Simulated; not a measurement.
# AlPH (doublet): r2SCAN0, wB97M-V over a scan of the distance Al1–H3, 6-31G, part 2 of 2

Gaussian basis; 6-31G, all electrons in the functionals.

## Step 15: wB97M-V, 1.581 Å

in.yaml reads:

```yaml
crystal:
  periodic: [false, false, false]
  atoms:
    - {symbol: Al, position_ang: [0.000000, 0.000000, 0.187600]}
    - {symbol: P, position_ang: [0.000000, 0.000000, -1.956600]}
    - {symbol: H, position_ang: [0.000000, 0.000000, 1.769000]}
basis:
  gaussian: {orbitals: 6-31G}
magnetization: {spin_polarized: true, initial_magnetization: 1}
hamiltonian: {xc: {name: wB97M-V}}
output: {orbitals: {seedname: orbitals}}
```

On the command line:

```bash
dft run in.yaml --threads 1 --pin off --events-out ev --progress --plain --max-ram 2393MiB
```

Output, shortened:

```text
Functional definition: wB97M-V
  name "wB97M-V"
  cite "Mardirossian & Head-Gordon, J. Chem. Phys. 144, 214110 (2016) doi:10.1063/1.4952647"
  cite "Becke, J. Chem. Phys. 107, 8554 (1997) doi:10.1063/1.475007"
  cite "Vydrov & Van Voorhis, J. Chem. Phys. 133, 244103 (2010) doi:10.1063/1.3521275"
  # Of w^i u^j: cxij and so on, Table III.
[...]
  gx(w, u) = 1 - cx + cx01*u + cx10*w
  gss(w, u) = css00 + css04*u^4 + css10*w + css20*w^2 + css43*w^4*u^3
  gos(w, u) = cos00 + cos10*w + (cos20 + cos21*u)*w^2 + (cos60 + cos61*u)*w^6
[...]
      + integral(e_c_pw_mod_opposite_spin*gos(b97_w_opposite, b97_u_opposite)) + vv10(b, c)
310 factors; integrals over basis functions are off by at most 1.3e-4 eV
136 factors; integrals over basis functions are off by at most 5.1e-6 eV
[...]
mean field -15897.06350900 eV, -584.2063085393 hartree, gradient 2.6e-5 eV, S^2 0.754458; 0 other end points of the search recorded, 0 dependent functions left out
reference -15897.06354826 eV, -584.2063099819 hartree; 15, 14 occupied and 13, 14 virtual orbitals, 310 factors
Total energy: -15897.06354826 eV, -584.2063099819 hartree
```

It took 5.5 s on 1 thread of Arm Neoverse V2, shared host.

From the report: ⟨S²⟩ of the determinant 0.754 (pure doublet: 0.75).

## Step 16: wB97M-V, 1.761 Å

in.yaml reads:

```yaml
crystal:
  periodic: [false, false, false]
  atoms:
    - {symbol: Al, position_ang: [0.000000, 0.000000, 0.127733]}
    - {symbol: P, position_ang: [0.000000, 0.000000, -2.016467]}
    - {symbol: H, position_ang: [0.000000, 0.000000, 1.888733]}
basis:
  gaussian: {orbitals: 6-31G}
magnetization: {spin_polarized: true, initial_magnetization: 1}
hamiltonian: {xc: {name: wB97M-V}}
output: {forces: true, orbitals: {seedname: orbitals}}
```

Same command.

Output, shortened:

```text
Functional definition: wB97M-V
  name "wB97M-V"
  cite "Mardirossian & Head-Gordon, J. Chem. Phys. 144, 214110 (2016) doi:10.1063/1.4952647"
  cite "Becke, J. Chem. Phys. 107, 8554 (1997) doi:10.1063/1.475007"
  cite "Vydrov & Van Voorhis, J. Chem. Phys. 133, 244103 (2010) doi:10.1063/1.3521275"
  # Of w^i u^j: cxij and so on, Table III.
[...]
  gx(w, u) = 1 - cx + cx01*u + cx10*w
  gss(w, u) = css00 + css04*u^4 + css10*w + css20*w^2 + css43*w^4*u^3
  gos(w, u) = cos00 + cos10*w + (cos20 + cos21*u)*w^2 + (cos60 + cos61*u)*w^6
[...]
      + integral(e_c_pw_mod_opposite_spin*gos(b97_w_opposite, b97_u_opposite)) + vv10(b, c)
310 factors; integrals over basis functions are off by at most 1.3e-4 eV
136 factors; integrals over basis functions are off by at most 5.1e-6 eV
[...]
mean field -15896.89313229 eV, -584.2000473106 hartree, gradient 5.6e-5 eV, S^2 0.754539; 0 other end points of the search recorded, 0 dependent functions left out
[...]
reference -15896.89317141 eV, -584.2000487480 hartree; 15, 14 occupied and 13, 14 virtual orbitals, 310 factors
Total energy: -15896.89317141 eV, -584.2000487480 hartree
Atom 0 at     0.000000     0.000000     0.127733 Å, force     0.000000    -0.000000     2.814481 eV/Å
Atom 1 at     0.000000     0.000000    -2.016467 Å, force     0.000000    -0.000000    -1.091077 eV/Å
Atom 2 at     0.000000     0.000000     1.888733 Å, force    -0.000000     0.000000    -1.723404 eV/Å
Dipole moment:     0.000000     0.000000     0.590349 e Å
```

Wall time 5.5 s (1 thread of Arm Neoverse V2, shared host).

From the report: ⟨S²⟩ of the determinant 0.755 (pure doublet: 0.75).

From 1.581 Å: +0.170 eV.

## Step 17: wB97M-V, 1.931 Å

in.yaml reads:

```yaml
crystal:
  periodic: [false, false, false]
  atoms:
    - {symbol: Al, position_ang: [0.000000, 0.000000, 0.071067]}
    - {symbol: P, position_ang: [0.000000, 0.000000, -2.073133]}
    - {symbol: H, position_ang: [0.000000, 0.000000, 2.002067]}
basis:
  gaussian: {orbitals: 6-31G}
magnetization: {spin_polarized: true, initial_magnetization: 1}
hamiltonian: {xc: {name: wB97M-V}}
output: {forces: true, orbitals: {seedname: orbitals}}
```

The command is unchanged.

Output, shortened:

```text
Functional definition: wB97M-V
  name "wB97M-V"
  cite "Mardirossian & Head-Gordon, J. Chem. Phys. 144, 214110 (2016) doi:10.1063/1.4952647"
  cite "Becke, J. Chem. Phys. 107, 8554 (1997) doi:10.1063/1.475007"
  cite "Vydrov & Van Voorhis, J. Chem. Phys. 133, 244103 (2010) doi:10.1063/1.3521275"
  # Of w^i u^j: cxij and so on, Table III.
[...]
  gx(w, u) = 1 - cx + cx01*u + cx10*w
  gss(w, u) = css00 + css04*u^4 + css10*w + css20*w^2 + css43*w^4*u^3
  gos(w, u) = cos00 + cos10*w + (cos20 + cos21*u)*w^2 + (cos60 + cos61*u)*w^6
[...]
      + integral(e_c_pw_mod_opposite_spin*gos(b97_w_opposite, b97_u_opposite)) + vv10(b, c)
310 factors; integrals over basis functions are off by at most 1.1e-4 eV
136 factors; integrals over basis functions are off by at most 5.1e-6 eV
[...]
mean field -15896.52574641 eV, -584.1865461285 hartree, gradient 7.0e-5 eV, S^2 0.754916; 0 other end points of the search recorded, 0 dependent functions left out
[...]
reference -15896.52578544 eV, -584.1865475627 hartree; 15, 14 occupied and 13, 14 virtual orbitals, 310 factors
Total energy: -15896.52578544 eV, -584.1865475627 hartree
Atom 0 at     0.000000     0.000000     0.071067 Å, force     0.000000    -0.000000     3.645055 eV/Å
Atom 1 at     0.000000     0.000000    -2.073133 Å, force     0.000000     0.000000    -1.151792 eV/Å
Atom 2 at     0.000000     0.000000     2.002067 Å, force     0.000000     0.000000    -2.493263 eV/Å
Dipole moment:    -0.000000    -0.000000     0.513465 e Å
```

Run time: 5.5 s. Hardware: 1 thread of Arm Neoverse V2, shared host.

From the report: ⟨S²⟩ of the determinant 0.755 (pure doublet: 0.75).

From 1.581 Å: +0.538 eV.

## Step 18: wB97M-V, 2.181 Å

in.yaml reads:

```yaml
crystal:
  periodic: [false, false, false]
  atoms:
    - {symbol: Al, position_ang: [0.000000, 0.000000, -0.012267]}
    - {symbol: P, position_ang: [0.000000, 0.000000, -2.156467]}
    - {symbol: H, position_ang: [0.000000, 0.000000, 2.168733]}
basis:
  gaussian: {orbitals: 6-31G}
magnetization: {spin_polarized: true, initial_magnetization: 1}
hamiltonian: {xc: {name: wB97M-V}}
output: {orbitals: {seedname: orbitals}}
```

The command is unchanged.

Output, shortened:

```text
Functional definition: wB97M-V
  name "wB97M-V"
  cite "Mardirossian & Head-Gordon, J. Chem. Phys. 144, 214110 (2016) doi:10.1063/1.4952647"
  cite "Becke, J. Chem. Phys. 107, 8554 (1997) doi:10.1063/1.475007"
  cite "Vydrov & Van Voorhis, J. Chem. Phys. 133, 244103 (2010) doi:10.1063/1.3521275"
  # Of w^i u^j: cxij and so on, Table III.
[...]
  gx(w, u) = 1 - cx + cx01*u + cx10*w
  gss(w, u) = css00 + css04*u^4 + css10*w + css20*w^2 + css43*w^4*u^3
  gos(w, u) = cos00 + cos10*w + (cos20 + cos21*u)*w^2 + (cos60 + cos61*u)*w^6
[...]
      + integral(e_c_pw_mod_opposite_spin*gos(b97_w_opposite, b97_u_opposite)) + vv10(b, c)
310 factors; integrals over basis functions are off by at most 1.0e-4 eV
136 factors; integrals over basis functions are off by at most 5.9e-6 eV
[...]
mean field -15895.84822424 eV, -584.1616476480 hartree, gradient 2.1e-5 eV, S^2 0.757525; 2 other end points of the search recorded, 0 dependent functions left out
reference -15895.84826317 eV, -584.1616490787 hartree; 15, 14 occupied and 13, 14 virtual orbitals, 310 factors
Total energy: -15895.84826317 eV, -584.1616490787 hartree
```

It took 5.5 s on 1 thread of Arm Neoverse V2, shared host.

From the report: ⟨S²⟩ of the determinant 0.758 (pure doublet: 0.75).

From 1.581 Å: +1.215 eV.

## Step 19: wB97M-V, 2.503 Å

in.yaml reads:

```yaml
crystal:
  periodic: [false, false, false]
  atoms:
    - {symbol: Al, position_ang: [0.000000, 0.000000, -0.119600]}
    - {symbol: P, position_ang: [0.000000, 0.000000, -2.263800]}
    - {symbol: H, position_ang: [0.000000, 0.000000, 2.383400]}
basis:
  gaussian: {orbitals: 6-31G}
magnetization: {spin_polarized: true, initial_magnetization: 1}
hamiltonian: {xc: {name: wB97M-V}}
output: {forces: true, orbitals: {seedname: orbitals}}
```

Same command.

Output, shortened:

```text
Functional definition: wB97M-V
  name "wB97M-V"
  cite "Mardirossian & Head-Gordon, J. Chem. Phys. 144, 214110 (2016) doi:10.1063/1.4952647"
  cite "Becke, J. Chem. Phys. 107, 8554 (1997) doi:10.1063/1.475007"
  cite "Vydrov & Van Voorhis, J. Chem. Phys. 133, 244103 (2010) doi:10.1063/1.3521275"
  # Of w^i u^j: cxij and so on, Table III.
[...]
  gx(w, u) = 1 - cx + cx01*u + cx10*w
  gss(w, u) = css00 + css04*u^4 + css10*w + css20*w^2 + css43*w^4*u^3
  gos(w, u) = cos00 + cos10*w + (cos20 + cos21*u)*w^2 + (cos60 + cos61*u)*w^6
[...]
      + integral(e_c_pw_mod_opposite_spin*gos(b97_w_opposite, b97_u_opposite)) + vv10(b, c)
310 factors; integrals over basis functions are off by at most 1.1e-4 eV
136 factors; integrals over basis functions are off by at most 7.5e-6 eV
[...]
mean field -15894.97597495 eV, -584.1295930777 hartree, gradient 1.4e-5 eV, S^2 0.880726; 3 other end points of the search recorded, 0 dependent functions left out
[...]
reference -15894.97601369 eV, -584.1295945014 hartree; 15, 14 occupied and 13, 14 virtual orbitals, 310 factors
Total energy: -15894.97601369 eV, -584.1295945014 hartree
Atom 0 at     0.000000     0.000000    -0.119600 Å, force     0.000000     0.000000     3.826424 eV/Å
Atom 1 at     0.000000     0.000000    -2.263800 Å, force    -0.000000     0.000000    -1.428461 eV/Å
Atom 2 at     0.000000     0.000000     2.383400 Å, force    -0.000000    -0.000000    -2.397963 eV/Å
Dipole moment:    -0.000000    -0.000000     0.313476 e Å
```

Wall time 8 s (1 thread of Arm Neoverse V2, shared host).

From the report: ⟨S²⟩ of the determinant 0.881 (pure doublet: 0.75).

From 1.581 Å: +2.088 eV.

## Step 20: wB97M-V, 2.905 Å

in.yaml reads:

```yaml
crystal:
  periodic: [false, false, false]
  atoms:
    - {symbol: Al, position_ang: [0.000000, 0.000000, -0.253600]}
    - {symbol: P, position_ang: [0.000000, 0.000000, -2.397800]}
    - {symbol: H, position_ang: [0.000000, 0.000000, 2.651400]}
basis:
  gaussian: {orbitals: 6-31G}
magnetization: {spin_polarized: true, initial_magnetization: 1}
hamiltonian: {xc: {name: wB97M-V}}
output: {orbitals: {seedname: orbitals}}
```

The command is unchanged.

Output, shortened:

```text
Functional definition: wB97M-V
  name "wB97M-V"
  cite "Mardirossian & Head-Gordon, J. Chem. Phys. 144, 214110 (2016) doi:10.1063/1.4952647"
  cite "Becke, J. Chem. Phys. 107, 8554 (1997) doi:10.1063/1.475007"
  cite "Vydrov & Van Voorhis, J. Chem. Phys. 133, 244103 (2010) doi:10.1063/1.3521275"
  # Of w^i u^j: cxij and so on, Table III.
[...]
  gx(w, u) = 1 - cx + cx01*u + cx10*w
  gss(w, u) = css00 + css04*u^4 + css10*w + css20*w^2 + css43*w^4*u^3
  gos(w, u) = cos00 + cos10*w + (cos20 + cos21*u)*w^2 + (cos60 + cos61*u)*w^6
[...]
      + integral(e_c_pw_mod_opposite_spin*gos(b97_w_opposite, b97_u_opposite)) + vv10(b, c)
310 factors; integrals over basis functions are off by at most 1.3e-4 eV
137 factors; integrals over basis functions are off by at most 1.1e-5 eV
[...]
mean field -15894.35459478 eV, -584.1067577775 hartree, gradient 2.5e-5 eV, S^2 1.465164; 6 other end points of the search recorded, 0 dependent functions left out
reference -15894.35463247 eV, -584.1067591629 hartree; 15, 14 occupied and 13, 14 virtual orbitals, 310 factors
Total energy: -15894.35463247 eV, -584.1067591629 hartree
```

Run time: 19 s. Hardware: 1 thread of Arm Neoverse V2, shared host.

From the report: ⟨S²⟩ of the determinant 1.465 (pure doublet: 0.75). The determinant is far from a pure spin state, so its energy mixes those of several spin states (harmless only where they are near-degenerate, as at dissociation).

From 1.581 Å: +2.709 eV.

## Step 21: wB97M-V, 3.438 Å

in.yaml reads:

```yaml
crystal:
  periodic: [false, false, false]
  atoms:
    - {symbol: Al, position_ang: [0.000000, 0.000000, -0.431267]}
    - {symbol: P, position_ang: [0.000000, 0.000000, -2.575467]}
    - {symbol: H, position_ang: [0.000000, 0.000000, 3.006733]}
basis:
  gaussian: {orbitals: 6-31G}
magnetization: {spin_polarized: true, initial_magnetization: 1}
hamiltonian: {xc: {name: wB97M-V}}
output: {forces: true, orbitals: {seedname: orbitals}}
```

Launched as before.

Output, shortened:

```text
Functional definition: wB97M-V
  name "wB97M-V"
  cite "Mardirossian & Head-Gordon, J. Chem. Phys. 144, 214110 (2016) doi:10.1063/1.4952647"
  cite "Becke, J. Chem. Phys. 107, 8554 (1997) doi:10.1063/1.475007"
  cite "Vydrov & Van Voorhis, J. Chem. Phys. 133, 244103 (2010) doi:10.1063/1.3521275"
  # Of w^i u^j: cxij and so on, Table III.
[...]
  gx(w, u) = 1 - cx + cx01*u + cx10*w
  gss(w, u) = css00 + css04*u^4 + css10*w + css20*w^2 + css43*w^4*u^3
  gos(w, u) = cos00 + cos10*w + (cos20 + cos21*u)*w^2 + (cos60 + cos61*u)*w^6
[...]
      + integral(e_c_pw_mod_opposite_spin*gos(b97_w_opposite, b97_u_opposite)) + vv10(b, c)
310 factors; integrals over basis functions are off by at most 2.3e-4 eV
137 factors; integrals over basis functions are off by at most 1.8e-5 eV
[...]
mean field -15894.11639361 eV, -584.0980040461 hartree, gradient 5.0e-6 eV, S^2 1.694307; 9 other end points of the search recorded, 0 dependent functions left out
[...]
reference -15894.11643005 eV, -584.0980053852 hartree; 15, 14 occupied and 13, 14 virtual orbitals, 310 factors
Total energy: -15894.11643005 eV, -584.0980053852 hartree
Atom 0 at     0.000000     0.000000    -0.431267 Å, force     0.000000     0.000000     2.297649 eV/Å
Atom 1 at     0.000000     0.000000    -2.575467 Å, force    -0.000000    -0.000000    -2.099474 eV/Å
Atom 2 at     0.000000     0.000000     3.006733 Å, force     0.000000     0.000000    -0.198175 eV/Å
Dipole moment:    -0.000000    -0.000000     0.572964 e Å
```

Wall time 31 s (1 thread of Arm Neoverse V2, shared host).

From the report: ⟨S²⟩ of the determinant 1.694 (pure doublet: 0.75). The determinant is far from a pure spin state, so its energy mixes those of several spin states (harmless only where they are near-degenerate, as at dissociation).

From 1.581 Å: +2.947 eV.

## Step 22: wB97M-V, 4.306 Å

in.yaml reads:

```yaml
crystal:
  periodic: [false, false, false]
  atoms:
    - {symbol: Al, position_ang: [0.000000, 0.000000, 0.720600]}
    - {symbol: P, position_ang: [0.000000, 0.000000, 2.864800]}
    - {symbol: H, position_ang: [0.000000, 0.000000, -3.585400]}
basis:
  gaussian: {orbitals: 6-31G}
magnetization: {spin_polarized: true, initial_magnetization: 1}
hamiltonian: {xc: {name: wB97M-V}}
output: {forces: true, orbitals: {seedname: orbitals}}
```

The command is unchanged.

Output, shortened:

```text
Functional definition: wB97M-V
  name "wB97M-V"
  cite "Mardirossian & Head-Gordon, J. Chem. Phys. 144, 214110 (2016) doi:10.1063/1.4952647"
  cite "Becke, J. Chem. Phys. 107, 8554 (1997) doi:10.1063/1.475007"
  cite "Vydrov & Van Voorhis, J. Chem. Phys. 133, 244103 (2010) doi:10.1063/1.3521275"
  # Of w^i u^j: cxij and so on, Table III.
[...]
  gx(w, u) = 1 - cx + cx01*u + cx10*w
  gss(w, u) = css00 + css04*u^4 + css10*w + css20*w^2 + css43*w^4*u^3
  gos(w, u) = cos00 + cos10*w + (cos20 + cos21*u)*w^2 + (cos60 + cos61*u)*w^6
[...]
      + integral(e_c_pw_mod_opposite_spin*gos(b97_w_opposite, b97_u_opposite)) + vv10(b, c)
311 factors; integrals over basis functions are off by at most 1.1e-4 eV
137 factors; integrals over basis functions are off by at most 1.5e-5 eV
[...]
mean field -15894.04888005 eV, -584.0955229687 hartree, gradient 3.8e-6 eV, S^2 1.752896; 8 other end points of the search recorded, 0 dependent functions left out
[...]
reference -15894.04891802 eV, -584.0955243641 hartree; 15, 14 occupied and 13, 14 virtual orbitals, 311 factors
Total energy: -15894.04891802 eV, -584.0955243641 hartree
Atom 0 at     0.000000     0.000000     0.720600 Å, force    -0.000000    -0.000000    -2.185750 eV/Å
Atom 1 at     0.000000     0.000000     2.864800 Å, force     0.000000     0.000000     2.158973 eV/Å
Atom 2 at     0.000000     0.000000    -3.585400 Å, force    -0.000000    -0.000000     0.026778 eV/Å
Dipole moment:     0.000000     0.000000    -0.591425 e Å
```

Run time: 44 s. Hardware: 1 thread of Arm Neoverse V2, shared host.

From the report: ⟨S²⟩ of the determinant 1.753 (pure doublet: 0.75). The determinant is far from a pure spin state, so its energy mixes those of several spin states (harmless only where they are near-degenerate, as at dissociation).

From 1.581 Å: +3.015 eV.

## Step 23: wB97M-V, 5.462 Å

in.yaml reads:

```yaml
crystal:
  periodic: [false, false, false]
  atoms:
    - {symbol: Al, position_ang: [0.000000, 0.000000, -1.105933]}
    - {symbol: P, position_ang: [0.000000, 0.000000, -3.250133]}
    - {symbol: H, position_ang: [0.000000, 0.000000, 4.356067]}
basis:
  gaussian: {orbitals: 6-31G}
magnetization: {spin_polarized: true, initial_magnetization: 1}
hamiltonian: {xc: {name: wB97M-V}}
output: {forces: true, orbitals: {seedname: orbitals}}
```

Same command.

Output, shortened:

```text
Functional definition: wB97M-V
  name "wB97M-V"
  cite "Mardirossian & Head-Gordon, J. Chem. Phys. 144, 214110 (2016) doi:10.1063/1.4952647"
  cite "Becke, J. Chem. Phys. 107, 8554 (1997) doi:10.1063/1.475007"
  cite "Vydrov & Van Voorhis, J. Chem. Phys. 133, 244103 (2010) doi:10.1063/1.3521275"
  # Of w^i u^j: cxij and so on, Table III.
[...]
  gx(w, u) = 1 - cx + cx01*u + cx10*w
  gss(w, u) = css00 + css04*u^4 + css10*w + css20*w^2 + css43*w^4*u^3
  gos(w, u) = cos00 + cos10*w + (cos20 + cos21*u)*w^2 + (cos60 + cos61*u)*w^6
[...]
      + integral(e_c_pw_mod_opposite_spin*gos(b97_w_opposite, b97_u_opposite)) + vv10(b, c)
310 factors; integrals over basis functions are off by at most 2.5e-4 eV
137 factors; integrals over basis functions are off by at most 3.3e-5 eV
[...]
mean field -15894.03038532 eV, -584.0948432998 hartree, gradient 2.6e-6 eV, S^2 1.757716; 8 other end points of the search recorded, 0 dependent functions left out
[...]
reference -15894.03042564 eV, -584.0948447813 hartree; 15, 14 occupied and 13, 14 virtual orbitals, 310 factors
Total energy: -15894.03042564 eV, -584.0948447813 hartree
Atom 0 at     0.000000     0.000000    -1.105933 Å, force     0.000000     0.000000     2.171442 eV/Å
Atom 1 at     0.000000     0.000000    -3.250133 Å, force    -0.000000    -0.000000    -2.162933 eV/Å
Atom 2 at     0.000000     0.000000     4.356067 Å, force     0.000000     0.000000    -0.008509 eV/Å
Dipole moment:    -0.000000     0.000000     0.572180 e Å
```

Wall time 24 s (1 thread of Arm Neoverse V2, shared host).

From the report: ⟨S²⟩ of the determinant 1.758 (pure doublet: 0.75). The determinant is far from a pure spin state, so its energy mixes those of several spin states (harmless only where they are near-degenerate, as at dissociation).

From 1.581 Å: +3.033 eV.

## Step 24: Against the wave-function levels

The yardstick is full CI for this spin, exact in this basis with these frozen cores. It comes from earlier runs at the same points. Energies in eV, counted from 1.581 Å; blanks weren't run or aren't comparable.

```
  level  1.291 Å  1.390 Å  1.581 Å  1.761 Å  1.931 Å  2.181 Å  2.503 Å  2.905 Å  3.438 Å  4.306 Å  5.462 Å
    FCI    1.000    0.413    0.000    0.090    0.370    0.891    1.509    2.025    2.312    2.401    2.415
r2SCAN0    0.909    0.351    0.000    0.159    0.517    1.178    1.943    2.437    2.732    2.864    2.891
wB97M-V    0.884    0.336    0.000    0.170    0.538    1.215    2.088    2.709    2.947    3.015    3.033
```

Largest miss and mean time a point (FCI took 1.9 min a point; shared hosts):

```
  level  largest miss (eV)    where  time a point
r2SCAN0             +0.476  5.462 Å           5 s
wB97M-V             +0.683  2.905 Å          14 s
```

## Step 25: What came out

The summary covers parts 1 to 2.

```
             quantity                value
span of the FCI curve             2.415 eV
largest miss, r2SCAN0  +0.476 eV (5.462 Å)
largest miss, wB97M-V  +0.683 eV (2.905 Å)
```

**Reading.** Of the functionals, r2SCAN0 keep the smallest largest miss at the points compared (at most 0.476 eV) and wB97M-V strays most (0.683 eV, at 2.905 Å). r2SCAN0, wB97M-V clearly break the spin symmetry at some points (⟨S²⟩ up to 1.01 above the pure value), so energy there is bought with a mixed spin. Functionals and the yardstick converge differently with the basis, so part of each miss in 6-31G is the basis.
